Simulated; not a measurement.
Property card for YN

YN (rock salt, Fm-3m), a = 4.8958 Å, b = 4.8958 Å, c = 4.8958 Å, α = 90.00°, β = 90.00°, γ = 90.00°; the cell used has 2 atoms.

Space group Fm-3m (No. 225), rock salt; conventional cell a = 4.8958 Å, b = 4.8958 Å, c = 4.8958 Å, α = 90.00°, β = 90.00°, γ = 90.00°.

Method: the unnamed program at the r²SCAN level (PAW). Structure relaxed to zero pressure with the same functional. Other levels are named where they apply.

### Cell and energy

- Volume per atom: 14.67 Å³
- Density: 5.83 g/cm³
- Formation energy from the elements (no fitted shifts): -1.97 eV/atom

### Electronic structure

Band gap: 0.58 eV (indirect)
Valence-band maximum: at Γ
Conduction-band minimum: at X (3 equivalent valleys)
Smallest direct gap on the standard path: 0.98 eV
Electron effective mass: 0.15, 0.15, 1.3 mₑ (principal values)
Electron effective mass with spin–orbit coupling: 0.15, 0.15, 1.3 mₑ (principal values)
Hole effective mass, band 1 of 3 at the edge: 1.1 along [100], 1.1 along [110], 0.49 along [111] (mₑ)
Hole effective mass, band 2 of 3 at the edge: 1.1 along [100], 0.39 along [110], 0.49 along [111] (mₑ)
Hole effective mass, band 3 of 3 at the edge: 0.17 along [100], 0.23 along [110], 0.27 along [111] (mₑ)
Hole effective mass with spin–orbit coupling, band 1 of 2 at the edge: 1.1 along [100], 0.61 along [110], 0.49 along [111] (mₑ)
Hole effective mass with spin–orbit coupling, band 2 of 2 at the edge: 0.24 along [100], 0.28 along [110], 0.31 along [111] (mₑ)
HSE06 gap on the r²SCAN cell: 1.10 eV
Gap with spin–orbit coupling: 0.56 eV

### Mechanics

* **Bulk modulus (Birch–Murnaghan fit)**: 169 GPa
* **Pressure derivative B′**: 4.2
* **Elastic constants (relaxed ions, GPa)**: C11 = 336, C12 = 86.6, C44 = 132
* **Mechanical stability**: stable (all eigenvalues of C positive)
* **Hill bulk and shear moduli**: 170 and 129 GPa
* **Young's modulus**: 308 GPa
* **Poisson's ratio**: 0.20
* **Debye temperature from the elastic constants**: 631 K

### Charges

Bader charges: Y +1.97, N -1.97 e

Measured values beside these (the calculation is for a static lattice, so differences also hold thermal and zero-point effects unless the basis says static lattice):

| quantity | measured | r²SCAN | basis and source |
|---|---|---|---|
| a (Å) | 4.877 | 4.896 | temperature not stated; as given in G. Soto, M.G. Moreno-Armenta, A. Reyes-Serrato, Computational Materials Science (2007), arXiv:cond-mat/0703568 |
| ΔH_f (eV/atom) | -1.55 | -1.97 | room temperature; 298 K; as given in Rico Friedrich, Stefano Curtarolo, The Journal of Chemical Physics (2024), arXiv:2310.18187 |

The r²SCAN relaxation kept the symmetry of its start. The run is not spin-polarised. The references are the lowest solids computed at this level, not always the standard phases (solids in place of the gases). Spin–orbit coupling is left out wherever it is not named.

Potentials: the later of the program's two PAW sets.
